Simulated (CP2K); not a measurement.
# PBE/TZV2P-MOLOPT-PBE-GTH (core potential) run of PN (phosphorus nitride)

Aim: the vertical singlet–triplet gap of PN (phosphorus nitride) at PBE/TZV2P-MOLOPT-PBE-GTH (core potential), from 2 runs. 

The results are computed with CP2K 2026.2.

1 further run of the same task is left out (it didn't finish).

**Experimental background.**

NIST CCCBDB quotes, for the gas: dipole moment 2.75 D.

The results are compared with them further down.

## Step 1: The molecule

PN has 2 atoms, charge 0, and is taken as a singlet. SMILES: `N#P`. Geometry: the measured bond length.

Bond lengths: N1–P2 1.491 Å.

## Step 2: The energy at PBE/TZV2P-MOLOPT-PBE-GTH (core potential)

File molecule.xyz:

```xyz
2

N      0.000000     0.000000     0.000000
P      0.000000     0.000000     1.490866
```

File mol.inp:

```
&global
  project_name mol
  run_type ENERGY
  print_level MEDIUM
&end global
&force_eval
  method Quickstep
  &dft
    basis_set_file_name BASIS_MOLOPT_UZH
    potential_file_name POTENTIAL_UZH
    &qs
      method GPW
      eps_default 1.0E-10
    &end qs
    &mgrid
      cutoff 400
      rel_cutoff 50
      ngrids 4
    &end mgrid
    # isolated system
    &poisson
      periodic NONE
      poisson_solver MULTIPOLE
    &end poisson
    &scf
      scf_guess ATOMIC
      eps_scf 1.0E-06
      max_scf 40
      &ot
        minimizer CG
        preconditioner FULL_SINGLE_INVERSE
      &end ot
      &outer_scf
        eps_scf 1.0E-06
        max_scf 10
      &end outer_scf
    &end scf
    # exchange and correlation
    &xc
      &xc_functional PBE
      &end xc_functional
    &end xc
    # extra output
    &print
      &moments
        periodic F
        reference COM
        max_moment 1
      &end moments
      &mo_cubes
        nlumo 3
        nhomo -1
        write_cube F
      &end mo_cubes
      &hirshfeld OFF
      &end hirshfeld
    &end print
  &end dft
  &subsys
    &cell
      abc 7 7 8.5
      periodic NONE
    &end cell
    &topology
      coord_file_name molecule.xyz
      coord_file_format XYZ
      &center_coordinates
      &end center_coordinates
    &end topology
    &kind N
      basis_set TZV2P-MOLOPT-PBE-GTH-q5
      potential GTH-PBE-q5
    &end kind
    &kind P
      basis_set TZV2P-MOLOPT-PBE-GTH-q5
      potential GTH-PBE-q5
    &end kind
  &end subsys
&end force_eval
```

Launch:

```sh
$ OMP_NUM_THREADS=1 cp2k.psmp -i mol.inp > mol.out 2>&1
```

What it wrote:

```text
CP2K| version string:                                       CP2K version 2026.2
[...]
 GLOBAL| Method name                                                        CP2K
[...]
 GLOBAL| Run type                                                         ENERGY
[...]
 DFT| Spin restricted Kohn-Sham (RKS) calculation                            RKS
 DFT| Multiplicity                                                             1
[...]
 DFT| Charge                                                                   0
[...]
 FUNCTIONAL| PBE:
 QS| Method:                                                                 GPW
[...]
 QS| Density cutoff [a.u.]:                                                200.0
[...]
 QS| Relative density cutoff [a.u.]:                                        25.0
[...]
                             - Atoms:                                          2
[...]
                             - Spherical basis functions:                     58
[...]
 Number of electrons:                                                         10
[...]
     1 OT CG       0.80E-01    0.6     0.21460982       -15.3103547936 -1.53E+01
[...]
    35 OT CG       0.96E-01    0.6     0.00000094       -16.4732601616 -2.94E-11
  *** SCF run converged in    35 steps ***
[...]
  Overlap energy of the core charge distribution:               0.00000040610297
  Self energy of the core charge distribution:                -41.24354044812441
  Core Hamiltonian energy:                                     10.51815380003277
  Hartree energy:                                              18.29362155391629
  Exchange-correlation energy:                                 -4.04149547355605
  Total energy:                                               -16.47326016162843
[...]
                     Mulliken Population Analysis
 #  Atom  Element  Kind  Atomic population                           Net charge
       1     N        1          5.309094                             -0.309094
       2     P        2          4.690906                              0.309094
 # Total charge                             10.000000                  0.000000
[...]
  Dipole moment [Debye]
    X=  0.8176576E-05 Y=  0.7252220E-06 Z=  0.2695905E+01  Total=      2.6959046
[...]
 HOMO - LUMO gap [eV] :    4.367727
 ENERGY| Total FORCE_EVAL ( QS ) energy [hartree]            -16.473260161628431
[...]
```

Run time: 34 s. Hardware: 1 thread of Arm Neoverse V1, shared host; peak memory 0.42 GiB.

## Step 3: The triplet at the same level

File molecule.inp:

```
&FORCE_EVAL
  METHOD QUICKSTEP
  &DFT
    BASIS_SET_FILE_NAME BASIS_MOLOPT_UZH
    POTENTIAL_FILE_NAME POTENTIAL_UZH
    CHARGE 0
    MULTIPLICITY 3
    SPIN_POLARIZED T
    &QS
      METHOD GPW
      EPS_DEFAULT 1.0E-10
    &END QS
    &MGRID
      CUTOFF 400
      REL_CUTOFF 50
      NGRIDS 4
    &END MGRID
    &POISSON
      PERIODIC NONE
      POISSON_SOLVER MULTIPOLE
    &END POISSON
    &SCF
      SCF_GUESS ATOMIC
      EPS_SCF 1.0E-06
      MAX_SCF 40
      &OT ON
        MINIMIZER DIIS
        PRECONDITIONER FULL_ALL
      &END OT
      &OUTER_SCF
        EPS_SCF 1.0E-06
        MAX_SCF 5
      &END OUTER_SCF
    &END SCF
    &XC
      &XC_FUNCTIONAL PBE
      &END XC_FUNCTIONAL
    &END XC
    &PRINT
      &MOMENTS
        PERIODIC F
        REFERENCE COM
        MAX_MOMENT 1
      &END MOMENTS
      &MO_CUBES
        NLUMO 1
        NHOMO -1
        WRITE_CUBE F
      &END MO_CUBES
      &HIRSHFELD OFF
      &END HIRSHFELD
    &END PRINT
  &END DFT
  &SUBSYS
    &CELL
      ABC [angstrom] 7 7 8.5
      PERIODIC NONE
    &END CELL
    &COORD
      N      0.000000     0.000000     0.000000
      P      0.000000     0.000000     1.490866
    &END COORD
    &TOPOLOGY
      &CENTER_COORDINATES
      &END CENTER_COORDINATES
    &END TOPOLOGY
    &KIND N
      BASIS_SET TZV2P-MOLOPT-PBE-GTH-q5
      POTENTIAL GTH-PBE-q5
    &END KIND
    &KIND P
      BASIS_SET TZV2P-MOLOPT-PBE-GTH-q5
      POTENTIAL GTH-PBE-q5
    &END KIND
  &END SUBSYS
&END FORCE_EVAL
&GLOBAL
  PROJECT_NAME molecule
  RUN_TYPE ENERGY
  PRINT_LEVEL MEDIUM
&END GLOBAL
```

Launch:

```sh
$ OMP_NUM_THREADS=1 cp2k.psmp -i molecule.inp -o molecule.out
```

What it wrote:

```text
CP2K| version string:                                       CP2K version 2026.2
[...]
 GLOBAL| Method name                                                        CP2K
[...]
 GLOBAL| Run type                                                         ENERGY
[...]
 DFT| Spin unrestricted (spin-polarized) Kohn-Sham calculation               UKS
 DFT| Multiplicity                                                             3
[...]
 DFT| Charge                                                                   0
[...]
 FUNCTIONAL| PBE:
 QS| Method:                                                                 GPW
[...]
 QS| Density cutoff [a.u.]:                                                200.0
[...]
 QS| Relative density cutoff [a.u.]:                                        25.0
[...]
                             - Atoms:                                          2
[...]
                             - Spherical basis functions:                     58
[...]
 Number of electrons:                                                          6
[...]
     1 OT DIIS     0.15E+00    0.9     0.13617287       -15.2908370763 -1.53E+01
[...]
    40 OT DIIS     0.15E+00    0.9     0.00000083       -16.3355128782 -1.91E-09
  *** SCF run converged in    40 steps ***
[...]
  Overlap energy of the core charge distribution:               0.00000040610297
  Self energy of the core charge distribution:                -41.24354044812441
  Core Hamiltonian energy:                                     10.82552622068261
  Hartree energy:                                              18.18686848346560
  Exchange-correlation energy:                                 -4.10436754036463
  Total energy:                                               -16.33551287823786
[...]
                     Mulliken Population Analysis
 #  Atom  Element  Kind  Atomic population (alpha,beta) Net charge  Spin moment
       1     N        1         3.080995     2.141338    -0.222334     0.939657
       2     P        2         2.919005     1.858662     0.222334     1.060343
 # Total charge and spin        6.000000     4.000000     0.000000     2.000000
[...]
  Dipole moment [Debye]
    X= -0.4830745E-03 Y= -0.4248486E-03 Z=  0.1497898E+01  Total=      1.4978984
[...]
 HOMO - LUMO gap [eV] :    0.568464
 ENERGY| Total FORCE_EVAL ( QS ) energy [hartree]            -16.335512878237864
[...]
```

Run time: 76 s. Hardware: 1 thread of Arm Neoverse V1, shared host; peak memory 0.52 GiB.

## Step 4: What came out

At PBE/TZV2P-MOLOPT-PBE-GTH (core potential):

```
                                        quantity         value
                           singlet: total energy  -16.47326 Eh
                          singlet: dipole moment        2.70 D
                            singlet: HOMO energy      -7.64 eV
                            singlet: LUMO energy      -3.27 eV
                          singlet: HOMO–LUMO gap       4.37 eV
                           triplet: total energy  -16.33551 Eh
                          triplet: dipole moment        1.50 D
     triplet: HOMO energy (highest over α and β)      -4.47 eV
                                   triplet: ⟨S²⟩         2.011
vertical energy of the triplet above the singlet      3.748 eV
```

**Reading.** At this shape the triplet lies 3.75 eV (86 kcal/mol) above the singlet. At PBE/TZV2P-MOLOPT-PBE-GTH: The measured dipole moment is 2.75 D (NIST CCCBDB); the computed value is 0.05 D (2.0 %) too low.
